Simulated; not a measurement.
Computed properties of ZrB₂

ZrB$_{2}$:
```
ZrB2
1.0
    3.15486     0.00000     0.00000
   -1.57743     2.73219     0.00000
    0.00000     0.00000     3.50704
Zr B
1 2
Direct
  0.00000   0.00000   0.00000
  0.33333   0.66667   0.50000
  0.66667   0.33333   0.50000
```

Space group P6/mmm (No. 191); conventional cell a = b = 3.1549 Å, c = 3.5070 Å, α = β = 90.00°, γ = 120.00°.

Method: plane-wave PAW PBEsol. Structure relaxed to zero pressure with the same functional. Other levels are named where they apply.

### Cell and energy

```json
{
 "volume_per_atom": "10.08 Å³",
 "density": "6.20 g/cm³",
 "Formation energy from the elements (no fitted shifts)": "-1.08 eV/atom"
}
```

### Electronic structure

```json
{
 "electronic_character": "metallic (no gap)",
 "Density of states at the Fermi level": "0.09 states/eV per atom (mean over ±0.08 eV)",
 "Gap with spin–orbit coupling": "none (metallic)"
}
```

### Mechanics

```json
{
 "Bulk modulus (Birch–Murnaghan fit)": "250 GPa",
 "Pressure derivative B′": "3.9",
 "Elastic constants (relaxed ions, GPa)": "C11 = 587, C12 = 56.1, C13 = 129, C33 = 454, C44 = 266",
 "mechanical_stability": "stable (all eigenvalues of C positive)",
 "hill_bulk_and_shear_moduli": "250 and 244 GPa",
 "Young's modulus": "552 GPa",
 "Poisson's ratio": "0.13",
 "debye_temperature_from_the_elastic_constants": "947 K"
}
```

### Phonons

```json
{
  "highest_zone_centre_frequency": "786 cm⁻¹",
  "zone_centre_stability": "no imaginary mode at Γ"
}
```

Measured values beside these (the calculation is for a static lattice, so differences also hold thermal and zero-point effects unless the basis says static lattice):

```tsv
quantity	measured	PBEsol	basis and source
a (Å)	3.170	3.155	room temperature; as given in Yanhui Zhang, Alessandro Lunghi, Stefano Sanvito, Acta Materialia (2020), arXiv:1911.03307
c (Å)	3.532	3.507	room temperature; as given in Yanhui Zhang, Alessandro Lunghi, Stefano Sanvito, Acta Materialia (2020), arXiv:1911.03307
C11 (GPa)	568	587	room temperature; as given in Yanhui Zhang, Alessandro Lunghi, Stefano Sanvito, Acta Materialia (2020), arXiv:1911.03307
C12 (GPa)	57.0	56.1	room temperature; as given in Yanhui Zhang, Alessandro Lunghi, Stefano Sanvito, Acta Materialia (2020), arXiv:1911.03307
C13 (GPa)	121	129	room temperature; as given in Yanhui Zhang, Alessandro Lunghi, Stefano Sanvito, Acta Materialia (2020), arXiv:1911.03307
C33 (GPa)	441	454	room temperature; as given in Yanhui Zhang, Alessandro Lunghi, Stefano Sanvito, Acta Materialia (2020), arXiv:1911.03307
ΔH_f (eV/atom)	-1.11	-1.08	room temperature; 298 K; as given in Amanda Wang, Ryan Kingsbury, Matthew McDermott et al., Scientific Reports (2021), doi:10.1038/s41598-021-94550-5
```

Symmetry was held in the PBEsol relaxation. The run is not spin-polarised. As this level gives no gap, shear constants depend on the k-mesh and smearing (Fermi–Dirac, 0.1 eV here). As this level gives no gap, phonon frequencies hold no LO–TO term and depend on the k-mesh and smearing (Fermi–Dirac, 0.1 eV here). The references are the lowest solids computed at this level, not always the standard phases. Scalar-relativistic: spin–orbit coupling is off unless named, which matters more the heavier the elements.

Potentials: the earlier of the program's two PAW sets. The files were generated under PBE; for other functionals the program regenerates the frozen cores, and for LDA and PBEsol the local potential too.
